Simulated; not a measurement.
Results of PBE+SOC (PAW) for rock-salt BaSe.

Numerical settings: plane-wave cutoff 520 eV, 10×10×10 k mesh, Fermi–Dirac smearing 0.01 eV, PAW data made under PBE.

Properties against volume:

| V (Å³/atom) | P (GPa) | direct gap at Γ (eV) | smallest gap on the k mesh (eV) |
|---|---|---|---|
| 34.659 | 2.55 | 3.152 | 1.783 |
| 35.396 | 1.61 | 3.058 | 1.821 |
| 36.133 | 0.76 | 2.968 | 1.857 |
| 36.871 | 0.00 | 2.881 | 1.889 |
| 37.608 | -0.68 | 2.798 | 1.918 |
| 38.346 | -1.29 | 2.719 | 1.945 |
| 39.083 | -1.84 | 2.643 | 1.970 |

The fundamental gap (1.89 eV at the equilibrium volume, with added k points) lies elsewhere than Γ–Γ.

Measured, for comparison: band gap 3.42 eV (2 K, no zero-point or thermal correction, indirect Γ–X, single crystal, as cited; as tabulated in Sobolev et al. (2017), doi:10.1007/s10812-017-0427-1).
